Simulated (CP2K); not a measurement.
# A workflow on C5H8 (SMILES C1CC2CC12)

We compute a structure relaxation (GFN1-xTB), then vibrational wavenumbers of C5H8. 

Program for the calculation: CP2K 2026.2.

**Experimental background.**

NIST CCCBDB quotes, for the gas: dipole moment 0.26 D.

How close the calculation comes is told at the end.

## Step 1: The structure to begin with

C5H8: 13 atoms, total charge 0, spin state singlet. SMILES: `C1CC2CC12`. The shape is that of a GFN2-xTB optimisation. The run starts from this shape.

Bond lengths: C1–C2 1.544 Å, C2–C3 1.524 Å, C3–C4 1.496 Å, C1–C5 1.523 Å, C3–C5 1.508 Å, C4–C5 1.497 Å, C1–H6 1.091 Å, C1–H7 1.087 Å, C2–H8 1.089 Å, C2–H9 1.090 Å, C3–H10 1.077 Å, C4–H11 1.080 Å, C4–H12 1.081 Å, C5–H13 1.078 Å. Some angles: C1–C2–C3 89.3°, C2–C1–C5 89.3°, C2–C3–C4 109.2°, C2–C3–C5 90.7°, C4–C3–C5 59.8°, C3–C4–C5 60.5°, C1–C5–C3 90.7°, C1–C5–C4 109.2°, C3–C5–C4 59.7°, C1–C2–H8 113.0°.

## Step 2: A geometry optimisation at GFN1-xTB (run 1)

The input, molecule.pdb:

```
HETATM    1 C    MOL A   1      -0.796   0.699  -0.638  1.00  0.00           C
HETATM    2 C    MOL A   1      -0.913  -0.793  -0.260  1.00  0.00           C
HETATM    3 C    MOL A   1       0.185  -0.597   0.778  1.00  0.00           C
HETATM    4 C    MOL A   1       1.417  -0.086   0.100  1.00  0.00           C
HETATM    5 C    MOL A   1       0.299   0.860   0.408  1.00  0.00           C
HETATM    6 H    MOL A   1      -0.491   0.908  -1.664  1.00  0.00           H
HETATM    7 H    MOL A   1      -1.696   1.266  -0.413  1.00  0.00           H
HETATM    8 H    MOL A   1      -1.878  -1.047   0.175  1.00  0.00           H
HETATM    9 H    MOL A   1      -0.681  -1.506  -1.051  1.00  0.00           H
HETATM   10 H    MOL A   1       0.208  -1.071   1.745  1.00  0.00           H
HETATM   11 H    MOL A   1       2.303   0.000   0.711  1.00  0.00           H
HETATM   12 H    MOL A   1       1.616  -0.362  -0.926  1.00  0.00           H
HETATM   13 H    MOL A   1       0.427   1.727   1.035  1.00  0.00           H
END
```

The input, run.inp:

```
&FORCE_EVAL
 METHOD Quickstep
 &DFT
  &QS
   METHOD XTB
   EPS_DEFAULT 1.0E-10
   &XTB
    GFN_TYPE 1
    CHECK_ATOMIC_CHARGES F
   &END XTB
  &END QS
  &POISSON
   PERIODIC NONE
   POISSON_SOLVER ANALYTIC
  &END POISSON
  &SCF
   SCF_GUESS ATOMIC
   EPS_SCF 1.0E-07
   MAX_SCF 100
   ADDED_MOS 2
   &DIAGONALIZATION
    ALGORITHM STANDARD
   &END DIAGONALIZATION
   &MIXING
    METHOD BROYDEN_MIXING
    ALPHA 0.4
    NBUFFER 8
   &END MIXING
   &SMEAR ON
    METHOD FERMI_DIRAC
    ELECTRONIC_TEMPERATURE [K] 300
   &END SMEAR
  &END SCF
  &PRINT
   &MOMENTS
    PERIODIC F
    REFERENCE COM
    MAX_MOMENT 1
   &END MOMENTS
   &MULLIKEN OFF
   &END MULLIKEN
   &HIRSHFELD OFF
   &END HIRSHFELD
  &END PRINT
 &END DFT
 &SUBSYS
  &CELL
   ABC 12.2 11.2 11.4
   PERIODIC NONE
  &END CELL
  &TOPOLOGY
   COORD_FILE_NAME molecule.pdb
   COORD_FILE_FORMAT PDB
   CONN_FILE_FORMAT OFF
   &CENTER_COORDINATES
   &END CENTER_COORDINATES
  &END TOPOLOGY
 &END SUBSYS
&END FORCE_EVAL

&MOTION
 &GEO_OPT
  OPTIMIZER BFGS
  MAX_ITER 100
  MAX_FORCE 1.0E-04
  RMS_FORCE 6.7E-05
 &END GEO_OPT
 &PRINT
  &TRAJECTORY
   &EACH
    GEO_OPT 1
   &END EACH
  &END TRAJECTORY
  &FORCES ON
   &EACH
    GEO_OPT 1
   &END EACH
  &END FORCES
  &RESTART OFF
  &END RESTART
  &RESTART_HISTORY OFF
  &END RESTART_HISTORY
 &END PRINT
&END MOTION

&GLOBAL
 PROJECT_NAME run
 RUN_TYPE GEO_OPT
 PRINT_LEVEL LOW
&END GLOBAL
```

On the command line:

```console
OMP_NUM_THREADS=1 cp2k.psmp -i run.inp > run.out 2>&1
```

Output:

```text
CP2K| version string:                                       CP2K version 2026.2
 CP2K| Input file name                                                   run.inp

 GLOBAL| Basis set file name                                           BASIS_SET
 GLOBAL| Potential file name                                           POTENTIAL
 GLOBAL| Coordinate file name                                       molecule.pdb
 GLOBAL| Method name                                                        CP2K
 GLOBAL| Project name                                                        run
 GLOBAL| Run type                                                        GEO_OPT
 GLOBAL| FFT library                                                       FFTW3
 GLOBAL| Diagonalization library                                       ScaLAPACK
 GLOBAL| Global print level                                                  LOW
 GLOBAL| Total number of message passing processes                             1
 GLOBAL| Number of threads for this process                                    1
 GLOBAL| CPU model name                                                  UNKNOWN

 TOTAL NUMBERS AND MAXIMUM NUMBERS

[... 106 lines left out ...]
 OPT| Total energy [hartree]                                      -14.8403444407
[... 80 lines left out ...]
 OPT| Maximum step size is converged                                          NO
[... 70 lines left out ...]
 TB_DIPOLE| Ref. Point [Bohr]      11.18560847      10.39786258      10.81005622
[... 80 lines left out ...]
  Dispersion energy:                                           -0.00407778247852
[... 60 lines left out ...]
  Step     Update method      Time    Convergence         Total energy    Change
[... 61 lines left out ...]
 OPT| Convergence limit for RMS step size                           0.0015000000
[... 66 lines left out ...]
 TB_DIPOLE| Moment [a.u.]          -0.01947195       0.00229877       0.00293121
[... 79 lines left out ...]
  Electronic entropic energy:                                  -0.00000000000000
[... 48 lines left out ...]
  run-FINAL-1_6.xyz
[... 57 lines left out ...]
 TB_DIPOLE| Derivative [a.u.]       0.00000000       0.00000000       0.00000000
[... 29 lines left out ...]
 -------------------------------------------------------------------------------
```

Wall time 0.96 s (1 thread of Arm Neoverse N1, shared host); peak memory 0.15 GiB.

The path in brief:

| step | energy from the first frame kept (eV) | largest force (eV/Å) |
| --- | --- | --- |
| 1 | 0.0000 | 0.0651 |
| 2 | -0.0008 | 0.0278 |
| 3 | -0.0010 | 0.0259 |
| 4 | -0.0010 | 0.0136 |
| 5 | -0.0011 | 0.0067 |
| 6 | -0.0011 | 0.0037 |
| 7 | -0.0011 | 0.0037 |

After the run. Bond lengths: C1–C2 1.548 Å, C2–C3 1.531 Å, C3–C4 1.497 Å, C1–C5 1.531 Å, C3–C5 1.508 Å, C4–C5 1.497 Å, C1–H6 1.093 Å, C1–H7 1.091 Å, C2–H8 1.091 Å, C2–H9 1.093 Å, C3–H10 1.082 Å, C4–H11 1.084 Å, C4–H12 1.085 Å, C5–H13 1.082 Å. Some angles: C1–C2–C3 89.2°, C2–C1–C5 89.2°, C2–C3–C4 109.3°, C2–C3–C5 90.8°, C4–C3–C5 59.8°, C3–C4–C5 60.5°, C1–C5–C3 90.8°, C1–C5–C4 109.3°, C3–C5–C4 59.8°, C1–C2–H8 112.8°.

## Step 3: The harmonic vibrations at GFN1-xTB (run 2)

The input, calc.py:

```python
import numpy as np
from ase import Atoms
from ase.calculators.cp2k import CP2K
from ase.vibrations import Vibrations
from ase.thermochemistry import IdealGasThermo

atoms = Atoms(['C', 'C', 'C', 'C', 'C', 'H', 'H', 'H', 'H', 'H', 'H', 'H', 'H'],
              positions=[(5.088506, 6.189372, 5.015886),
                         (4.971220, 4.693288, 5.395865),
                         (6.076662, 4.891710, 6.435805),
                         (7.309434, 5.402566, 5.756559),
                         (6.190850, 6.348717, 6.065808),
                         (5.390682, 6.396712, 3.986623),
                         (4.186353, 6.756636, 5.249029),
                         (4.004941, 4.443926, 5.836539),
                         (5.201015, 3.980842, 4.600079),
                         (6.095798, 4.433653, 7.415921),
                         (8.194934, 5.490332, 6.375846),
                         (7.513853, 5.125435, 4.728021),
                         (6.313249, 7.208313, 6.711524)])
atoms.set_cell([12.2, 11.2, 11.4])
atoms.center()
template = """
&FORCE_EVAL
    METHOD QUICKSTEP
    &DFT
        CHARGE 0
        MULTIPLICITY 1
        &QS
            METHOD XTB
            EPS_DEFAULT 1.0E-10
            &XTB
                GFN_TYPE 1
                CHECK_ATOMIC_CHARGES F
            &END XTB
        &END QS
        &POISSON
            PERIODIC NONE
            POISSON_SOLVER ANALYTIC
        &END POISSON
        &SCF
            SCF_GUESS ATOMIC
            EPS_SCF 1.0E-08
            MAX_SCF 100
            ADDED_MOS 2
            &DIAGONALIZATION
                ALGORITHM STANDARD
            &END DIAGONALIZATION
            &MIXING
                METHOD BROYDEN_MIXING
                ALPHA 0.4
                NBUFFER 8
            &END MIXING
            &SMEAR ON
                METHOD FERMI_DIRAC
                ELECTRONIC_TEMPERATURE [K] 300
            &END SMEAR
        &END SCF
        &PRINT
            &MOMENTS
                PERIODIC F
                REFERENCE COM
                MAX_MOMENT 1
            &END MOMENTS
            &MULLIKEN OFF
            &END MULLIKEN
            &HIRSHFELD OFF
            &END HIRSHFELD
        &END PRINT
    &END DFT
    &SUBSYS
    &END SUBSYS
&END FORCE_EVAL
"""
cp2k = CP2K(command="cp2k.psmp -s", label="mol", inp=template, basis_set=None, basis_set_file=None, potential_file=None, pseudo_potential=None, xc=None, cutoff=None, max_scf=None, charge=None, uks=False,
            force_eval_method=None, print_level="LOW", poisson_solver=None, stress_tensor=False)
atoms.calc = cp2k
energy = atoms.get_potential_energy()
print(f"energy {energy:.6f} eV")
vib = Vibrations(atoms, delta=0.01)
vib.run()
vib.summary()
modes = vib.get_energies()[-33:]
thermo = IdealGasThermo(vib_energies=modes, potentialenergy=energy, atoms=atoms, geometry="nonlinear", symmetrynumber=1, spin=0, ignore_imag_modes=True)
thermo.get_gibbs_energy(temperature=298.15, pressure=101325.0)
```

On the command line:

```console
OMP_NUM_THREADS=1 python calc.py
```

Output:

```text
energy -403.831807 eV
---------------------
  #    meV     cm^-1
---------------------
  0    1.7i     14.0i
  1    1.4i     11.2i
  2    1.1i      8.5i
  3    0.0       0.0
  4    0.0       0.1
  5    0.0       0.3
  6   35.0     281.9
  7   51.1     412.2
  8   89.9     725.3
  9   96.9     781.7
 10  101.9     822.1
 11  104.2     840.4
 12  113.5     915.1
 13  115.9     935.2
 14  120.0     968.1
 15  123.7     998.0
 16  124.0    1000.4
 17  124.1    1001.2
 18  129.6    1045.5
 19  131.0    1056.8
 20  136.8    1103.1
 21  138.2    1114.3
 22  145.5    1173.9
 23  147.4    1188.9
 24  151.3    1219.9
 25  152.9    1233.4
 26  157.4    1269.8
 27  168.6    1360.1
 28  180.2    1453.1
 29  180.5    1455.8
 30  181.8    1466.5
 31  374.9    3023.6
 32  375.3    3026.9
 33  378.5    3053.2
 34  380.2    3066.6
 35  382.0    3080.8
 36  385.9    3112.5
 37  386.5    3117.5
 38  388.4    3132.6
---------------------
Zero-point energy: 3.127 eV
Enthalpy components at T = 298.15 K:
===============================
Enthalpy components at T = 298.15 K:
===============================
E_pot               -403.832 eV
E_ZPE                  3.127 eV
Cv_trans (0->T)        0.039 eV
Cv_rot (0->T)          0.039 eV
Cv_vib (0->T)          0.042 eV
-------------------------------
U                   -400.586 eV
===============================
(C_v -> C_p)           0.026 eV
-------------------------------
H                   -400.561 eV
===============================

Entropy components at T = 298.15 K and P = 101325.0 Pa:
=================================================
{"":15s}{"S":13s}     {"T*S:13s}
S_trans (1 bar)    0.0016738 eV/K        0.499 eV
S_rot              0.0010654 eV/K        0.318 eV
S_elec             0.0000000 eV/K        0.000 eV
S_vib              0.0001942 eV/K        0.058 eV
S (1 bar -> P)    -0.0000011 eV/K       -0.000 eV
-------------------------------------------------
S                  0.0029323 eV/K        0.874 eV
=================================================

Free energy components at T = 298.15 K and P = 101325.0 Pa:
=======================
    H       -400.561 eV
 -T*S         -0.874 eV
-----------------------
    G       -401.435 eV
=======================
```

mol.out:

```text
CP2K| version string:                                       CP2K version 2026.2
 CP2K| Input file name                                                   mol.inp

 GLOBAL| Basis set file name                                           BASIS_SET
 GLOBAL| Potential file name                                           POTENTIAL
 GLOBAL| Coordinate file name                                      __STD_INPUT__
 GLOBAL| Method name                                                        CP2K
 GLOBAL| Project name                                                        mol
 GLOBAL| Run type                                                   ENERGY_FORCE
 GLOBAL| FFT library                                                       FFTW3
 GLOBAL| Diagonalization library                                       ScaLAPACK
 GLOBAL| Global print level                                                  LOW
 GLOBAL| Total number of message passing processes                             1
 GLOBAL| Number of threads for this process                                    1
 GLOBAL| CPU model name                                                  UNKNOWN

 GENERATE|  Preliminary Number of Bonds generated:                             0
 GENERATE|  Achieved consistency in connectivity generation.

[... 3 lines left out ...]
 *** WARNING in qs_kind_types.F:2330 :: Information provided in the input ***
[... 87 lines left out ...]
  Fermi energy:                                                -0.14783046229229
[... 53 lines left out ...]
  *** SCF run converged in    27 steps ***
[... 11 lines left out ...]
  Total energy (extrapolated to T->0):                        -14.84045467002969
[... 56 lines left out ...]
  Repulsive potential energy:                                   0.21668044292951
[... 11 lines left out ...]
 TB_DIPOLE| Ref. Point [Bohr]      11.19000842      10.40769839      10.80618075
[... 57 lines left out ...]
  DFTB3 3rd order energy:                                      -0.00001633996648
[... 11 lines left out ...]
 TB_DIPOLE| Moment [Debye]         -0.04996181       0.00180408       0.00802616
[... 59 lines left out ...]
  Electronic entropic energy:                                  -0.00000000000000
[... 24 lines left out ...]
  Step     Update method      Time    Convergence         Total energy    Change
[... 42 lines left out ...]
    42 Broy./Diag. 0.40E+00    0.0     0.00000013       -14.8404475754 -2.12E-1
```

Run time: 9.3 s. Hardware: 1 thread of Arm Neoverse N1, shared host; peak memory 0.15 GiB.

## Step 4: What came out

| quantity | value |
| --- | --- |
| run 1, GFN1-xTB: total energy at the end | -14.84055 Eh |
| run 1, GFN1-xTB: dipole moment (from atomic charges alone) | 0.05 D |
| run 1, GFN1-xTB: dispersion energy | -10.71 kJ/mol |
| run 2, GFN1-xTB: lowest harmonic wavenumber | 282 cm⁻¹ |
| run 2, GFN1-xTB: highest harmonic wavenumber | 3133 cm⁻¹ |
| run 2, GFN1-xTB: zero-point energy | 301.7 kJ/mol |
| run 2, GFN1-xTB: ideal-gas entropy at 298.15 K (symmetry number 1 as used) | 67.6 cal/(mol K) |

What this shows: The optimisation (run 1, GFN1-xTB) took 6 steps and changed the energy by -0.005 eV. Experiment gives 0.26 D for the dipole moment (NIST CCCBDB), so the computed value is 0.21 D (81 %) too low. All 33 modes are real, so the shape is a minimum at this level.
